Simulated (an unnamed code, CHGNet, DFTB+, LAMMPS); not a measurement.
Elastic constant C12 of hcp Zr: levels of theory against measurement

Reference value: 67.2 GPa (measured, 4 K, zero-point motion not removed; as tabulated in Clouet (2012), arXiv:1210.1082).

**Question.** What do COMB comb, GFN1-xTB as cut by DFTB+, CHGNet-r²SCAN, LDA, BLYP, PBE, revPBE, RPBE, PBE-D3(BJ), r²SCAN, r²SCAN+rVV10, HSE06 give, and how far is each from the reference?

**Answer.** 
```tsv
level (code)	value (GPa)	cell (Å³/atom)	difference (%)
COMB comb (LAMMPS)	58.6	22.76	-12.8
GFN1-xTB as cut by DFTB+	19.8	41.08	-71
CHGNet-r²SCAN	82.6	23.38	+23
LDA (unnamed code)	75.5	21.78	+12.4
BLYP (unnamed code)	62.0	24.17	-7.7
PBE (unnamed code)	65.0	23.39	-3.3
revPBE (unnamed code)	62.4	23.80	-7.1
RPBE (unnamed code)	61.4	23.96	-8.6
PBE-D3(BJ) (unnamed code)	67.5	22.45	+0.4
r²SCAN (unnamed code)	65.1	23.50	-3.1
r²SCAN+rVV10 (unnamed code)	66.5	23.27	-1.0
HSE06 (unnamed code)	68.2	23.49	+1.5
```

Once the reference is moved by up to 5.0 % (a margin picked here for doubts on the reference and the settings, and for temperature and zero-point motion) and values within 1.7 % count as equal, the nearest can be PBE-D3(BJ) (+0.4 %), r²SCAN+rVV10 (-1.0 %), HSE06 (+1.5 %), r²SCAN (-3.1 %), PBE (-3.3 %), revPBE (-7.1 %) or BLYP (-7.7 %). Farthest off among them: GFN1-xTB as cut by DFTB+ (-71 %).

The measured value isn't corrected to a static lattice, so vibrations enter the comparison.  GFN1-xTB as cut by DFTB+: the relaxed volume lies over a fifth from the starting cell. GFN1-xTB as cut by DFTB+: the method was fitted mainly to molecules. GFN1-xTB as cut by DFTB+: codes differ in how they cut the long-range tail of xTB's charge interaction in a crystal, so the value belongs to this code. PBE-D3(BJ): the dispersion coefficients are held fixed in the derivatives. HSE06: hybrids on metals are sensitive to the k mesh. HSE06: the run warned that the count of filled bands differs between k points. Each level is taken at its own relaxed cell. Cutoffs and k meshes differ between the levels. The unnamed code's density-functional and Hartree–Fock values are scalar-relativistic unless marked +SOC, with PAW data made under PBE.

Empirical potentials (COMB comb) are fitted to chosen data: where that held the value shown, agreement is built in, and what lay outside the fit can be far off. Machine-learned potentials (CHGNet-r²SCAN) are trained on DFT data: a solid inside that data is no test of them.

Differences are worked out from the printed values.

The unnamed code is a quantum-chemistry and plane-wave program.
